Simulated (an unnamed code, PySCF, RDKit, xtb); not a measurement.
# Solving CHO2, step by step, part 2 of 2

Only the formula CHO2 is given (odd number of electrons). Aim: find the structure of lowest free energy at 298.15 K, then its properties.

xtb, the unnamed code and PySCF; isolated molecules. The steps go on from the part before.

## Step 13: Frequencies after a tight-binding relaxation (GFN2-xTB)

start.xyz

```xyz
4
c293
C     -0.058424     0.140399     0.421810
O     -0.373359    -0.860179     0.954144
O     -0.812328     0.893646    -0.391231
H     -0.293198     1.656434    -0.680951
```

The run is started by

```
$ xtb start.xyz --gfn 2 --ohess tight --uhf 1
```

What it wrote, shortened:

```text
* xtb version 6.7.1
[...]
          :  # basis functions                  13          :
[...]
          :  # electrons                        17          :
[...]
          :  Hamiltonian                  GFN2-xTB          :
[...]
          :  net charge                          0          :
          :  unpaired electrons                  1          :
[...]
   *** convergence criteria satisfied after 11 iterations ***
[...]
   *** GEOMETRY OPTIMIZATION CONVERGED AFTER 6 ITERATIONS ***
[...]
   *** convergence criteria satisfied after 3 iterations ***
[...]
         ::                     SUMMARY                     ::
         :::::::::::::::::::::::::::::::::::::::::::::::::::::
         :: total energy             -10.689128919120 Eh    ::
         :: gradient norm              0.000038846483 Eh/a0 ::
         :: HOMO-LUMO gap              2.223791820319 eV    ::
         ::.................................................::
         :: SCC energy               -10.762035879674 Eh    ::
         :: -> isotropic ES            0.031041880060 Eh    ::
         :: -> anisotropic ES          0.001490226908 Eh    ::
         :: -> anisotropic XC         -0.000884316582 Eh    ::
         :: -> dispersion             -0.000889525917 Eh    ::
         :: repulsion energy           0.072906960555 Eh    ::
         :: add. restraining           0.000000000000 Eh    ::
         :: total charge               0.000000000000 e     ::
         :::::::::::::::::::::::::::::::::::::::::::::::::::::
[...]
         9        1.0000           -0.3227806              -8.7833 (HOMO)
        10                         -0.2410578              -6.5595 (LUMO)
[...]
     #   Z          covCN         q      C6AA      α(0)
     1   6 C        1.710     0.243    25.702     8.208
     2   8 O        0.856    -0.265    19.154     5.868
     3   8 O        1.659    -0.314    19.248     5.923
     4   1 H        0.805     0.335     0.625     1.242
[...]
molecular dipole:
                 x           y           z       tot (Debye)
 q only:        0.430       1.027      -0.502
   full:        0.438       1.234      -0.636       3.699
molecular quadrupole (traceless):
[...]
          | TOTAL ENERGY              -10.689128919120 Eh   |
          | TOTAL ENTHALPY            -10.665028049314 Eh   |
          | TOTAL FREE ENERGY         -10.692967137179 Eh   |
          | GRADIENT NORM               0.000038954683 Eh/α |
[...]
```

## Step 14: Electronic excitations (TD-PBE0/def2-SVPD)

Edit start.xyz of step 13 so:

```diff
@@ -1,3 +1,3 @@
 4
-c293
+
 C     -0.058424     0.140399     0.421810
```

run.py

```python
# O=[C]O
from pyscf import gto, dft, tdscf

system = gto.M(
    atom='start.xyz',
    basis='def2-svpd',
    spin=1,
    max_memory=3100,
    verbose=3,
)

calc0 = dft.UKS(system, xc='pbe0')
calc0 = calc0.density_fit(auxbasis='def2-universal-jkfit')
calc0.max_cycle = 100
calc0.grids.level = 2
calc0.kernel()
if not calc0.converged:
    calc0 = calc0.newton().run(calc0.mo_coeff, calc0.mo_occ)

e_tot = calc0.e_tot
print('E = %.10f Eh' % e_tot)

td = calc0.TDA()
td.nstates = 5
td.kernel()
td.analyze()
roots = td.e * 27.211386
osc = td.oscillator_strength()
print('state   eV      nm      f')
for i, (w, f) in enumerate(zip(roots, osc), 1):
    print('%3d %9.4f %8.1f %9.5f' % (i, w, 1239.842 / w, f))
```

The run is started by

```
$ OMP_NUM_THREADS=2 python run.py
```

What it wrote:

```text
WARN: HOMO -0.191336122937688 >= LUMO -0.191336122937688

converged SCF energy = -188.769824664145  <S^2> = 0.75371734  2S+1 = 2.0037139
E = -188.7698246641 Eh
Excitation energies (eV)
[4.08419047 5.29258116 5.64542653 5.73460203 7.07232839]

** Excitation energies and oscillator strengths **
state   eV      nm      f
  1    4.0842    303.6   0.00679
  2    5.2926    234.3   0.00024
  3    5.6454    219.6   0.01705
  4    5.7346    216.2   0.02059
  5    7.0723    175.3   0.00290
```

The roots found:

```
excited state  energy (eV)  strength
            1        4.084    0.0068
            2        5.293    0.0002
            3        5.645    0.0170
            4        5.735    0.0206
            5        7.072    0.0029
```

## Step 15: The cation at the same geometry (PBE0/def2-TZVPD)

input.yaml

```yaml
crystal:
  periodic: [false, false, false]
  atoms:
    - symbol: C
      position_ang: [-0.058424, 0.140399, 0.421810]
    - symbol: O
      position_ang: [-0.373359, -0.860179, 0.954144]
    - symbol: O
      position_ang: [-0.812328, 0.893646, -0.391231]
    - symbol: H
      position_ang: [-0.293198, 1.656434, -0.680951]
basis:
  gaussian:
    orbitals: def2-TZVPD
total_charge: 1
hamiltonian:
  xc: {name: PBE0}
```

The run is started by

```
$ dft run input.yaml --threads 2 --pin off --max-ram 4350MiB --events-out events.jsonl --progress --plain --runs-dir runs
```

What it wrote:

```text
Warning: RAYON_NUM_THREADS=2 ignored (pool sized by the plan → 2); use --threads N
[... 2 set-up lines as earlier in the session ...]
  parameter a = 0.25
  parameter kappa = 0.804
  parameter beta = 0.06672455060314922
  exchange = (1 - a)*pbe_x(kappa = kappa, mu = beta*pi^2/3) + a*exact_x
  correlation = pbe_c(beta = beta)
593 factors; their error is unknown
mean field evaluation 1: about -5119.7306 eV, gradient 9.0e1 eV
mean field evaluation 2: about -5076.6180 eV, gradient 1.7e2 eV
mean field evaluation 4: about -5131.6796 eV, gradient 2.0e1 eV
mean field evaluation 8: about -5132.3762 eV, gradient 3.2e-2 eV
mean field evaluation 16: about -5132.3922 eV, gradient 3.8e-5 eV
mean field -5132.39222135 eV, -188.6119352744 hartree, gradient 3.8e-5 eV, S^2 0.000000; 0 other end points of the search recorded, 0 dependent functions left out
reference -5132.39224416 eV, -188.6119361125 hartree; 11, 11 occupied and 115, 115 virtual orbitals, 593 factors
Total energy: -5132.39224416 eV, -188.6119361125 hartree
```

Run time: 4.2 s. Hardware: 2 threads of AMD EPYC (Zen 3), shared host.

Difference from the parent: 10.00 eV. Only this spin of the product was run; a higher spin can lie lower.

## Step 16: The anion at the same geometry (PBE0/def2-TZVPD)

input.yaml

```yaml
crystal:
  periodic: [false, false, false]
  atoms:
    - {symbol: C, position_ang: [-0.058424, 0.140399, 0.421810]}
    - {symbol: O, position_ang: [-0.373359, -0.860179, 0.954144]}
    - {symbol: O, position_ang: [-0.812328, 0.893646, -0.391231]}
    - {symbol: H, position_ang: [-0.293198, 1.656434, -0.680951]}
basis:
  gaussian: {orbitals: def2-TZVPD}
total_charge: -1
hamiltonian: {xc: {name: PBE0}}
scf: {lower_state_search: off}
```

The run is started by

```
$ dft run input.yaml --threads 2 --pin off --max-ram 4350MiB --events-out events.jsonl --progress --plain --runs-dir runs
```

What it wrote, shortened:

```text
Warning: RAYON_NUM_THREADS=2 ignored (pool sized by the plan → 2); use --threads N
[... 2 set-up lines as earlier in the session ...]
[...]
593 factors; their error is unknown
[...]
mean field -5142.94354682 eV, -188.9996893333 hartree, gradient 2.9e-6 eV, S^2 0.000000; 0 other end points of the search recorded, 0 dependent functions left out
reference -5142.94356986 eV, -188.9996901799 hartree; 12, 12 occupied and 114, 114 virtual orbitals, 593 factors
Total energy: -5142.94356986 eV, -188.9996901799 hartree
Checks for a lower state left out: stability, starts, cluster_reference, orbital_swaps, neighbouring_geometries, increment
```

It took 2.3 s on 2 threads of AMD EPYC (Zen 3), shared host.

Parent less the species with the added electron: 0.55 eV.

## Step 17: The quartet at the same geometry (PBE0/def2-TZVPD)

Edit input.yaml of step 16 so:

```diff
@@ -8,5 +8,8 @@
 basis:
-  gaussian: {orbitals: def2-TZVPD}
-total_charge: -1
-hamiltonian: {xc: {name: PBE0}}
-scf: {lower_state_search: off}
+  gaussian:
+    orbitals: def2-TZVPD
+magnetization:
+  spin_polarized: true
+  initial_magnetization: 3
+hamiltonian:
+  xc: pbe0
```

The run is started by

```
$ dft run input.yaml --threads 2 --pin off --max-ram 4350MiB --events-out events.jsonl --progress --plain --runs-dir runs
```

What it wrote, shortened:

```text
Warning: RAYON_NUM_THREADS=2 ignored (pool sized by the plan → 2); use --threads N
[... 7 set-up lines as earlier in the session ...]
593 factors; their error is unknown
mean field evaluation 1: about -5132.5658 eV, gradient 2.7e1 eV
mean field evaluation 2: about -5119.4512 eV, gradient 5.4e1 eV
mean field evaluation 4: about -5135.6280 eV, gradient 6.0e0 eV
mean field evaluation 8: about -5135.8308 eV, gradient 2.8e-1 eV
mean field evaluation 16: about -5135.8479 eV, gradient 1.5e-4 eV
mean field -5135.84791067 eV, -188.7389295144 hartree, gradient 9.7e-6 eV, S^2 3.758875; 1 other end points of the search recorded, 0 dependent functions left out
reference -5135.84794768 eV, -188.7389308743 hartree; 13, 10 occupied and 113, 116 virtual orbitals, 593 factors
Total energy: -5135.84794768 eV, -188.7389308743 hartree
```

Wall time 12 s (2 threads of AMD EPYC (Zen 3), shared host).

It lies 6.55 eV above the doublet.

## Step 18: Stability of the SCF solution (PBE0/def2-SVP)

run.py

```python
from pyscf import gto, dft

system = gto.Mole()
system.atom = [
    ('C', (-0.058424, 0.140399, 0.421810)),
    ('O', (-0.373359, -0.860179, 0.954144)),
    ('O', (-0.812328, 0.893646, -0.391231)),
    ('H', (-0.293198, 1.656434, -0.680951)),
]
system.verbose = 3
system.basis = 'def2-svp'
system.max_memory = 3100
system.spin = 1
system.build()

ks = dft.UKS(system)
ks.xc = 'pbe0'
ks = ks.density_fit(auxbasis='def2-universal-jkfit')
ks.max_cycle = 100
ks.grids.level = 3
ks.kernel()
if not ks.converged:
    ks = ks.newton().run(ks.mo_coeff, ks.mo_occ)

etot = ks.e_tot
print('E = %.10f Eh' % etot)
mo_i, mo_e, stable_i, stable_e = ks.stability(internal=True, external=True, return_status=True)
print('stable: internal', stable_i, 'external', stable_e)
```

The run is started by

```
$ OMP_NUM_THREADS=2 python run.py
```

What it wrote:

```text
WARN: HOMO -0.189019123374073 >= LUMO -0.189019123374073

converged SCF energy = -188.753457220245  <S^2> = 0.75328427  2S+1 = 2.0032816
E = -188.7534572202 Eh
<class 'pyscf.df.df_jk.DFUKS'> wavefunction is stable in the internal stability analysis
<class 'pyscf.df.df_jk.DFUKS'> wavefunction is stable in the real -> complex stability analysis
<class 'pyscf.df.df_jk.DFUKS'> wavefunction has an UHF/UKS -> GHF/GKS instability
stable: internal True external False
```

The stability test raises a flag; for an open shell a flag towards a general spinor solution can be the free rotation of the spin.

## Step 19: Results

What follows sums up all 2 parts.

| quantity | value |
| --- | --- |
| lowest structure found | O=[C]O, doublet, Cs |
| next finalist | O=[C]O, doublet, 1.6 kcal/mol higher in G |
| share at equilibrium, among the finalists | 93.5 % |
| funnel | 11 starts, 4 minima at GFN2-xTB, 4 screening runs, 3 relaxed, 3 ranked |
| harmonic wavenumbers, lowest and highest (B3LYP-D4/def2-TZVP) | 546 and 3773 cm⁻¹ |
| rotational constants, same geometry | 5.588, 0.3835, 0.3588 cm⁻¹ |
| dipole moment (PBE0/def2-TZVPD) | 3.01 D |
| HOMO energy (highest over α and β) (PBE0/def2-TZVPD) | -7.03 eV |
| LUMO energy (lowest over α and β) (PBE0/def2-TZVPD) | -2.58 eV |
| lowest excitation (TD-PBE0/def2-SVPD) | 4.08 eV (f = 0.007) |
| strongest of the states computed, same level | 5.73 eV (f = 0.021) |
| vertical ionisation energy (to the singlet cation) | 10.00 eV |
| vertical electron affinity | 0.55 eV |
| vertical quartet less doublet | +6.55 eV |

`O=[C]O` comes out lowest. The next finalist is drawn with the same bonds. At 1.6 kcal/mol the two aren't resolved. HF/STO-3G, r2SCAN-D4/def2-SVP, B3LYP-D4/def2-TZVP, HF/def2-TZVPP and MP2/def2-TZVPP already put its bonding pattern lowest among the structures in one piece; GFN2-xTB favours the doublet [O][CH][O] ‡. A large T1 diagnostic among the finalists warns that one reference determinant may not suffice. It concerns: the finalist [O]C=O (doublet). The stability test raises a flag; for an open shell a flag towards a general spinor solution can be the free rotation of the spin. Measured bands beside the harmonic value that lies nearest after scaling by 0.96 (printed unscaled): 1833 cm⁻¹ (molecule matrix; quoted in “Unraveling sulfur chemistry in interstellar carbon oxide ices”, 2022, pmc:9684543), calculated 1901 cm⁻¹; 3456 cm⁻¹ (molecule matrix; quoted in “Unraveling sulfur chemistry in interstellar carbon oxide ices”, 2022, pmc:9684543), calculated 3773 cm⁻¹. The calculated values lie +3.7 to +9.2 % away; anharmonicity is left out, and bands are matched by nearness alone, so a match can be wrong and a large miss can look smaller than it is. Lowest found is not proven lowest: the search is finite, and each finalist counts with one conformer.

‡ marks the bonded skeleton alone, with all bonds drawn single: no Lewis structure was assigned that passes a check against the bond lengths.
